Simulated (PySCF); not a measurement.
# H2O (water): TPSS/aug-cc-pVTZ

Aim: the vertical electron affinity of H2O (water) at TPSS/aug-cc-pVTZ, from 2 runs. 

The calculation is run with PySCF 2.14.0.

2 further runs of the same task are left out: 1 that didn't finish, 1 set aside as unsound or not needed. Runs told in other sessions of the task aren't counted.

**The experiment to reproduce.**

NIST CCCBDB quotes, for the gas: dipole moment 1.85 D.

The runs below are set against these values where they give the same quantity.

**1. The molecule**

H2O has 3 atoms, charge 0, and is taken as a singlet. SMILES: `O`. The shape is that of a PBE0-D4/def2-TZVP optimisation.

Bond lengths: O1–H2 0.960 Å, O1–H3 0.960 Å. Angles: H2–O1–H3 105.1°.

**2. A single-point energy at TPSS/aug-cc-pVTZ**

Contents of run.py:

```python
# O
from pyscf import gto, dft

molecule = gto.M(
    atom='''
O     -0.302700     0.200200    -0.140600
H      0.466500     0.548400     0.315300
H     -0.163800    -0.748600    -0.174700
''',
    verbose=3,
    spin=0,
    max_memory=1860,
    basis='aug-cc-pvtz',
)

calc0 = dft.RKS(molecule)
calc0.xc = 'tpss'
calc0.conv_tol = 1e-10
calc0.grids.level = 5
calc0.kernel()
if not calc0.converged:
    calc0 = calc0.newton().run(calc0.mo_coeff, calc0.mo_occ)

energy = calc0.e_tot
print('E(%s) = %.9f' % ('TPSS', energy))
```

Command:

```
$ OMP_NUM_THREADS=1 python run.py
```

Output:

```text
converged SCF energy = -76.4665679945805
E(TPSS) = -76.466567995
```

Wall time 9.3 s (1 thread of Arm Neoverse V2, shared host); peak memory 0.48 GiB.

**3. The doublet anion, same level**

Contents of calc.py:

```python
from pyscf import gto, dft

mol = gto.M(
    atom='O -0.302700 0.200200 -0.140600; H 0.466500 0.548400 0.315300; H -0.163800 -0.748600 -0.174700',
    spin=1,
    basis='aug-cc-pvtz',
    charge=-1,
    verbose=3,
    max_memory=1860,
)

myscf = dft.UKS(mol, xc='tpss')
myscf.conv_tol = 1e-10
myscf.grids.level = 5
myscf.kernel()
if not myscf.converged:
    myscf = myscf.newton().run(myscf.mo_coeff, myscf.mo_occ)

energy = myscf.e_tot
print('Final energy', energy)
```

Command:

```
$ OMP_NUM_THREADS=1 python calc.py
```

Output:

```text
converged SCF energy = -76.4469916531193  <S^2> = 0.7501152  2S+1 = 2.0001152
Final energy -76.44699165311933
```

Wall time 23 s (1 thread of Arm Neoverse V2, shared host); peak memory 0.48 GiB.

**4. Results**

At TPSS/aug-cc-pVTZ:

| quantity | value |
| --- | --- |
| singlet H2O: total energy | -76.46657 Eh |
| singlet H2O: dipole moment | 1.80 D |
| singlet H2O: HOMO energy | -7.32 eV |
| singlet H2O: LUMO energy | -0.78 eV |
| singlet H2O: HOMO–LUMO gap | 6.55 eV |
| doublet anion: total energy | -76.44699 Eh |
| doublet anion: HOMO energy (highest over α and β) | 1.88 eV |
| doublet anion: LUMO energy (lowest over α and β) | 2.32 eV |
| doublet anion: ⟨S²⟩ | 0.750 |
| vertical electron affinity (to the doublet anion) | -0.533 eV |

What this shows: The anion lies 0.53 eV (12.3 kcal/mol) above the neutral: the electron isn't bound at this level, and such a value depends on the basis. Mulliken charges (singlet H2O) run from -0.32 on O1 to +0.16 on H2; in a basis this large or diffuse they mean little. At TPSS/aug-cc-pVTZ: The measured dipole moment is 1.85 D (NIST CCCBDB); the computed value is 0.05 D (2.9 %) too low. Mulliken charges (doublet anion) run from -0.94 on H3 to +0.88 on O1; in a basis this large or diffuse they mean little. The HOMO (doublet anion) lies at positive energy, 1.88 eV, from the functional's self-interaction, a short basis or an electron that isn't bound; only total energies against the neutral tell.
